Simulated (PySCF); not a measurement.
# CH3NS (thioformamide) at 6 levels

Wanted: a comparison of 6 runs (HF/3-21G, B3LYP/6-31G*, B3LYP/aug-cc-pVDZ, PBE0/aug-cc-pVDZ, TPSS/aug-cc-pVDZ, wB97X/aug-cc-pVDZ) of CH3NS (thioformamide). Input form: a Python script.

Program for the calculation: PySCF 2.14.0.

2 further runs of the same task are left out: 2 set aside as unsound or not needed.

**Experimental background.**

**Q: What are the rotational constants in the ground state?**
A: Millimeter-wave absorption of the vapour at room temperature and about 10 Pa gives A₀ = 61754.8024 ± 0.0081, B₀ = 6101.80024 ± 0.00014 and C₀ = 5549.82889 ± 0.00013 MHz for the parent isotopologue [1]. The uncertainties are one standard deviation, and the constants refer to the A-reduction; the S-reduction moves B and C by about 0.03 MHz, far more than their errors [1]. Zero-point motion separates these constants from equilibrium ones by up to roughly 1%, so a calculated geometry needs a vibrational correction before a finer comparison.

**Q: How do isotopic substitution and vibrational excitation change them?**
A: Samples of natural abundance gave A₀, B₀ and C₀ as follows: 61632.104, 5952.38931 and 5424.98705 MHz for ³⁴S; 60002.038, 6085.09318 and 5521.38188 MHz for ¹³C; 61319.746, 5919.64877 and 5395.37815 MHz for ¹⁵N [1]. Their uncertainties are below 0.1 MHz in A₀ and below 0.001 MHz in B₀ and C₀ [1].
For the parent species, A, B and C are 61118.626, 6098.12788 and 5552.46610 MHz in v₁₂ = 1, and 61890.776, 6101.04527 and 5544.50067 MHz in v₉ = 1 [1]. These two states were fitted with Coriolis coupling between them [1], so their constants depend on how that coupling is modelled. The ground-state set is therefore the cleaner test of a computed structure.

**Q: What is known of the dipole moment?**
A: The component along the a axis is 3.99 ± 0.02 D, a value quoted from earlier work, which found the b-component to be weak [1].

**Q: Where are the infrared bands?**
A: In solid argon at 3 K the strongest bands lie at 3519.4, 3402.2, 1597.6, 1432.0, 1287.6 and 393.1 cm⁻¹ [2]. By position, the upper two are the antisymmetric and symmetric NH₂ stretches. All six are observed band positions in a host, not harmonic frequencies of the free molecule.

**Q: Which bands from the same experiments belong to another molecule?**
A: UV irradiation of the matrix produces new bands, assigned to four conformers of the thiolimine tautomer, HN=CH–SH [2]. They should not be set beside a calculation on thioformamide. In the labels below, the first letter gives the S–H orientation and the second the N–H orientation (c for s-cis, t for s-trans).
The CN torsion is placed at 940.0 cm⁻¹ for cc and 912.7 cm⁻¹ for tc [2]. The N–H bend is placed at 1162.2 cm⁻¹ for cc, at 1171.8 and 1173.2 cm⁻¹ for ct, and at 1176.9 cm⁻¹ for tt [2]. Four further bands, at 1346.2 (ct), 1349.3 (cc), 1352.7 (tc) and 1358.0 cm⁻¹ (tt), are described as C–H stretches [2], though their position is that of a C–H bend. The conformers were told apart by their response to the irradiation wavelength and with the help of computed spectra [2], so the closely spaced bands are not an independent check on such calculations.

Sources

[1] "Millimeter- and submillimeter-wave spectroscopy of thioformamide and interstellar search toward Sgr B2(N)" (2020, arXiv:2009.07592)
[2] "Characterization of the Simplest Thiolimine: The Higher Energy Tautomer of Thioformamide" (2021, doi:10.1002/chem.202005188)

The runs below aren't set against these values.

## (1) The structure to begin with

The species is CH3NS (6 atoms), meant as a singlet with charge 0. As SMILES, `NC=S`. The N1–C2 distance was set to 2.001 Å, away from the relaxed value.

Bond lengths: C2–S3 1.630 Å, N1–H4 1.007 Å, N1–H5 1.005 Å, C2–H6 1.092 Å. Angles: S3–C2–H6 121.3°, H4–N1–H5 119.2°. A long bond or contact: N1–C2 2.001 Å.

## (2) The energy at HF/3-21G (run 1)

run.py reads:

```python
from pyscf import gto

mol = gto.M(
    atom='''
N     -1.210969    -0.143309    -0.678650
C      0.513110     0.141070     0.297200
S      1.569440    -1.020450     0.735440
H     -1.480619    -1.078689    -0.937770
H     -1.814619     0.624051    -0.916920
H      0.699650     1.192950     0.524900
''',
    verbose=3,
    max_memory=1860,
    basis='3-21g',
    spin=0,
)

mf = mol.RHF()
mf.conv_tol = 1e-10
mf.kernel()
if not mf.converged:
    mf = mf.newton().run(mf.mo_coeff, mf.mo_occ)

etot = mf.e_tot
print('E = %.10f Eh' % etot)
```

Run with:

```
OMP_NUM_THREADS=1 python run.py
```

Standard output:

```text
converged SCF energy = -488.945409086389
E = -488.9454090864 Eh
```

It took 0.64 s on 1 thread of Arm Neoverse V2, shared host; peak memory 0.12 GiB.

## (3) A single-point energy at B3LYP/6-31G(d) (spherical functions) (run 2)

mol.xyz reads:

```xyz
6

N     -1.210969    -0.143309    -0.678650
C      0.513110     0.141070     0.297200
S      1.569440    -1.020450     0.735440
H     -1.480619    -1.078689    -0.937770
H     -1.814619     0.624051    -0.916920
H      0.699650     1.192950     0.524900
```

job.py reads:

```python
from pyscf import gto, dft

mol = gto.M(
    atom='mol.xyz',
    basis='6-31g*',
    verbose=4,
    spin=0,
    max_memory=1860,
)

mf = dft.RKS(mol, xc='b3lyp')
mf.conv_tol = 1e-10
mf.grids.level = 5
mf.kernel()
if not mf.converged:
    mf = mf.newton().run(mf.mo_coeff, mf.mo_occ)

e_final = mf.e_tot
print('Final energy', e_final)
```

Run with:

```
OMP_NUM_THREADS=1 python job.py
```

Standard output:

```text
PySCF version 2.14.0

[... 78 lines left out ...]
converged SCF energy = -492.71825002387
Final energy -492.71825002387
```

Wall time 7.2 s (1 thread of Arm Neoverse V2, shared host); peak memory 0.29 GiB.

## (4) The energy at B3LYP/aug-cc-pVDZ (run 3)

run.py reads:

```python
from pyscf import gto, dft

mol = gto.M(
    atom=[
    ('N', (-1.210969, -0.143309, -0.678650)),
    ('C', (0.513110, 0.141070, 0.297200)),
    ('S', (1.569440, -1.020450, 0.735440)),
    ('H', (-1.480619, -1.078689, -0.937770)),
    ('H', (-1.814619, 0.624051, -0.916920)),
    ('H', (0.699650, 1.192950, 0.524900)),
],
    max_memory=1860,
    verbose=3,
    charge=0,
    basis='aug-cc-pvdz',
)

calc0 = dft.RKS(mol, xc='b3lyp')
calc0.conv_tol = 1e-10
calc0.grids.level = 5
calc0.kernel()
if not calc0.converged:
    calc0 = calc0.newton().run(calc0.mo_coeff, calc0.mo_occ)

energy = calc0.e_tot
print('E = %.10f Eh' % energy)
```

Run with:

```
OMP_NUM_THREADS=1 python run.py
```

Standard output:

```text
converged SCF energy = -492.772140377165
E = -492.7721403772 Eh
```

It took 16 s on 1 thread of Arm Neoverse V2, shared host; peak memory 0.5 GiB.

Runs 4 to 5 aren't shown in full; the table further down has their settings and results.

## (5) A single-point energy at wB97X/aug-cc-pVDZ (run 6)

job.py reads:

```python
from pyscf import gto, dft

system = gto.M(
    atom=[
    ('N', (-1.210969, -0.143309, -0.678650)),
    ('C', (0.513110, 0.141070, 0.297200)),
    ('S', (1.569440, -1.020450, 0.735440)),
    ('H', (-1.480619, -1.078689, -0.937770)),
    ('H', (-1.814619, 0.624051, -0.916920)),
    ('H', (0.699650, 1.192950, 0.524900)),
],
    basis='aug-cc-pvdz',
    verbose=4,
    max_memory=1860,
    spin=0,
)

calc0 = dft.RKS(system, xc='wb97x')
calc0.conv_tol = 1e-10
calc0.grids.level = 5
calc0.kernel()
if not calc0.converged:
    calc0 = calc0.newton().run(calc0.mo_coeff, calc0.mo_occ)

e_tot = calc0.e_tot
print(f'total energy: {e_tot:.8f} hartree')
```

Run with:

```
OMP_NUM_THREADS=1 python job.py
```

Standard output:

```text
PySCF version 2.14.0

[... 79 lines left out ...]
converged SCF energy = -492.707305104587
total energy: -492.70730510 hartree
```

Run time: 25 s. Hardware: 1 thread of Arm Neoverse V2, shared host; peak memory 0.5 GiB.

## (6) Overview of the runs

| run | level | integration grid | energy (Eh) | dipole moment (D) | HOMO energy (eV) | LUMO energy (eV) | wall time |
| --- | --- | --- | --- | --- | --- | --- | --- |
| 1 | HF/3-21G | – | -488.945409 | 2.25 | -9.65 | 1.39 | 0.64 s |
| 2 | B3LYP/6-31G* (spherical functions) | 5 | -492.718250 | 1.55 | -6.07 | -2.44 | 7.2 s |
| 3 | B3LYP/aug-cc-pVDZ | 5 | -492.772140 | 1.08 | -6.59 | -2.89 | 16 s |
| 4 | PBE0/aug-cc-pVDZ | 5 | -492.494027 | 1.11 | -6.80 | -2.69 | 15 s |
| 5 | TPSS/aug-cc-pVDZ | 5 | -492.798984 | 1.15 | -5.60 | -3.37 | 35 s |
| 6 | wB97X/aug-cc-pVDZ | 5 | -492.707305 | 1.16 | -9.20 | -0.60 | 25 s |

## (7) Summary of results

| quantity | value |
| --- | --- |
| run 6: total energy | -492.70731 Eh |
| run 6: dipole moment | 1.16 D |
| run 6: HOMO energy | -9.20 eV |
| run 6: LUMO energy | -0.60 eV |
| run 6: HOMO–LUMO gap | 8.61 eV |

What this shows: The dipole moment (its size) runs from 1.08 D (B3LYP/aug-cc-pVDZ) to 2.25 D (HF/3-21G). The two ends differ in method and basis. The HOMO–LUMO gap runs from 2.23 eV (TPSS/aug-cc-pVDZ) to 11.04 eV (HF/3-21G). Totals of different functionals can't be ranked against each other. All runs together took 98 s, the longest 35 s.
